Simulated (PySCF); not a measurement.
# H3NO (SMILES NO): SVWN5/STO-6G

What is the energy change on altering one bond length of H3NO at SVWN5/STO-6G? The job is set up through a Python script.

The results are computed with PySCF 2.14.0.

10 further runs of the same task are left out: 2 that didn't finish, 8 set aside as unsound or not needed.

### Step 1. The molecule

The species is H3NO (5 atoms), meant as a singlet with charge 0. SMILES: `NO`. The shape is that of a GFN2-xTB optimisation. This is one conformer, not always the lowest.

Bond lengths: N1–O2 1.432 Å, N1–H3 1.020 Å, N1–H4 1.020 Å, O2–H5 0.966 Å. Angles: N1–O2–H5 105.0°, O2–N1–H3 105.6°, O2–N1–H4 105.6°, H3–N1–H4 107.4°.

### Step 2. The energy at SVWN5/STO-6G

The input, run.py:

```python
from pyscf import gto, dft

mol = gto.Mole()
mol.atom = '''
N       -0.178910      -0.366440      -0.312920
O        0.371730       0.674250       0.501760
H       -0.161770      -1.206140       0.265260
H       -1.156690      -0.114310      -0.454620
H        1.125640       1.012630       0.000530
'''
mol.charge = 0
mol.max_memory = 1860
mol.basis = 'sto-6g'
mol.verbose = 4
mol.build()

calc0 = dft.RKS(mol, xc='svwn')
calc0.conv_tol = 1e-10
calc0.grids.level = 5
calc0.kernel()
if not calc0.converged:
    calc0 = calc0.newton().run(calc0.mo_coeff, calc0.mo_occ)

etot = calc0.e_tot
print('E = %.10f Eh' % etot)
```

Run with:

```console
$ OMP_NUM_THREADS=1 python run.py
```

The log of the run:

```text
PySCF version 2.14.0

[INPUT] num. atoms = 5
[INPUT] num. electrons = 18
[INPUT] charge = 0
[INPUT] spin (= nelec alpha-beta = 2S) = 0
[INPUT] symmetry False subgroup None
[INPUT] Mole.unit = angstrom
[INPUT] Symbol           X                Y                Z      unit          X                Y                Z       unit  Magmom
[INPUT]  1 N     -0.178910000000  -0.366440000000  -0.312920000000 AA   -0.338090900946  -0.692471241086  -0.591333098899 Bohr   0.0
[INPUT]  2 O      0.371730000000   0.674250000000   0.501760000000 AA    0.702467892285   1.274147839488   0.948188980262 Bohr   0.0
[INPUT]  3 H     -0.161770000000  -1.206140000000   0.265260000000 AA   -0.305700995171  -2.279274267883   0.501268751802 Bohr   0.0
[INPUT]  4 H     -1.156690000000  -0.114310000000  -0.454620000000 AA   -2.185827311023  -0.216014593299  -0.859107290750 Bohr   0.0
[INPUT]  5 H      1.125640000000   1.012630000000   0.000530000000 AA    2.127151314855   1.913593365518   0.001001554846 Bohr   0.0

nuclear repulsion = 39.3019440603771
number of shells = 9
number of NR pGTOs = 78
number of NR cGTOs = 13
basis = sto-6g
ecp = {}

******** <class 'pyscf.dft.rks.RKS'> ********
method = RKS
initial guess = minao
damping factor = 0
level_shift factor = 0
DIIS = <class 'pyscf.scf.diis.CDIIS'>
diis_start_cycle = 1
diis_space = 8
diis_damp = 0
SCF conv_tol = 1e-10
SCF conv_tol_grad = None
SCF max_cycles = 50
direct_scf = True
direct_scf_tol = 1e-13
XC library pyscf.dft.libxc version 7.0.0
    S. Lehtola, C. Steigemann, M. J.T. Oliveira, and M. A.L. Marques.,  SoftwareX 7, 1–5 (2018)
XC functionals = svwn
    P. A. M. Dirac.,  Math. Proc. Cambridge Philos. Soc. 26, 376 (1930)
    F. Bloch.,  Z. Phys. 57, 545 (1929)
    S. H. Vosko, L. Wilk, and M. Nusair.,  Can. J. Phys. 58, 1200 (1980)
radial grids:
    Treutler-Ahlrichs [JCP 102, 346 (1995); DOI:10.1063/1.469408] (M4) radial grids

becke partition: Becke, JCP 88, 2547 (1988); DOI:10.1063/1.454033
pruning grids: <function nwchem_prune>
grids dens level: 5
symmetrized grids: False
atomic radii adjust function: <function treutler_atomic_radii_adjust>
small_rho_cutoff = 0
Set gradient conv threshold to 1e-05
Initial guess from minao.
tot grids = 155712
init E= -130.33660642232
  HOMO = -0.247686442456727  LUMO = 0.0861016185175501  gap/eV = 9.08284
cycle= 1 E= -130.072631345361  delta_E= 0.264  |g|= 0.374  |ddm|= 2.63
  HOMO = 0.0519864808619381  LUMO = 0.308163547305338  gap/eV = 6.97093
cycle= 2 E= -130.064455139466  delta_E= 0.00818  |g|= 0.422  |ddm|= 1.28
  HOMO = -0.0518344919258941  LUMO = 0.223390091112296  gap/eV = 7.48924
cycle= 3 E= -130.125001115071  delta_E= -0.0605  |g|= 0.0849  |ddm|=  0.7
  HOMO = -0.068156157543011  LUMO = 0.213899382344363  gap/eV = 7.67512
cycle= 4 E= -130.127133164645  delta_E= -0.00213  |g|= 0.0101  |ddm|= 0.116
  HOMO = -0.0670596067644114  LUMO = 0.215651209769945  gap/eV = 7.69295
cycle= 5 E= -130.127167906275  delta_E= -3.47e-05  |g|= 0.000977  |ddm|= 0.0192
  HOMO = -0.0671441485895661  LUMO = 0.215441122811757  gap/eV = 7.68954
cycle= 6 E= -130.127168370156  delta_E= -4.64e-07  |g|= 9.34e-05  |ddm|= 0.00251
  HOMO = -0.0671400142136067  LUMO = 0.215423643518969  gap/eV = 7.68895
cycle= 7 E= -130.127168375206  delta_E= -5.05e-09  |g|= 9.91e-06  |ddm|= 0.000258
  HOMO = -0.0671407036798973  LUMO = 0.21542402914066  gap/eV = 7.68898
cycle= 8 E= -130.127168375266  delta_E= -5.99e-11  |g|= 1.01e-06  |ddm|= 2.89e-05
  HOMO = -0.0671409100585699  LUMO = 0.215423588554626  gap/eV = 7.68897
Extra cycle  E= -130.127168375265  delta_E= 2.84e-13  |g|= 1.34e-06  |ddm|= 4.98e-06
converged SCF energy = -130.127168375265
E = -130.1271683753 Eh
```

It took 2.1 s on 1 thread of Arm Neoverse V1, shared host; peak memory 0.13 GiB.

### Step 3. The distorted shape, same level

The input, job.py:

```python
from pyscf import gto, dft

mol = gto.M(
    atom='''
N     -1.535959    -0.975529     0.589301
O     -0.985319     0.065161     1.403981
H     -1.518819    -1.815229     1.167481
H     -2.513739    -0.723399     0.447601
H      1.125640     1.012630     0.000530
''',
    max_memory=1860,
    spin=0,
    basis='sto-6g',
    verbose=3,
)

calc0 = dft.RKS(mol)
calc0.xc = 'svwn'
calc0.conv_tol = 1e-10
calc0.grids.level = 5
calc0.kernel()
if not calc0.converged:
    calc0 = calc0.newton().run(calc0.mo_coeff, calc0.mo_occ)

etot = calc0.e_tot
print('E = %.10f Eh' % etot)
```

Run with:

```console
$ OMP_NUM_THREADS=1 python job.py
```

The log of the run:

```text
SCF not converged.
SCF energy = -129.551987729886
converged SCF energy = -129.918814811507
E = -129.9188148115 Eh
```

Run time: 11 s. Hardware: 1 thread of Arm Neoverse V1, shared host; peak memory 0.15 GiB.

### Step 4. Summary of results

Level: SVWN5/STO-6G.

```
                                                         quantity          value
                                        first shape: total energy  -130.12717 Eh
                                       first shape: dipole moment         0.39 D
                                         first shape: HOMO energy       -1.83 eV
                                         first shape: LUMO energy        5.86 eV
                                       first shape: HOMO–LUMO gap        7.69 eV
                                    distorted shape: total energy  -129.91881 Eh
                                   distorted shape: dipole moment         2.76 D
                                     distorted shape: HOMO energy       -1.74 eV
                                     distorted shape: LUMO energy       -1.42 eV
                                   distorted shape: HOMO–LUMO gap        0.32 eV
energy change with the O2–H5 bond stretched from 0.966 to 2.706 Å       5.670 eV
```

**Reading.** One bond (distorted shape) is far stretched, which a spin-restricted single reference describes badly; a broken-symmetry solution may lie lower. With the O2–H5 bond stretched from 0.966 to 2.706 Å the energy rises by 5.67 eV (547 kJ/mol). The first shape isn't relaxed at this level, so the change isn't measured from a minimum. A restricted reference can't describe the breaking bond well at this length. The minimal basis adds a large error of its own. Mulliken charges (first shape) run from -0.37 on N1 to +0.22 on H5; they depend strongly on the basis.
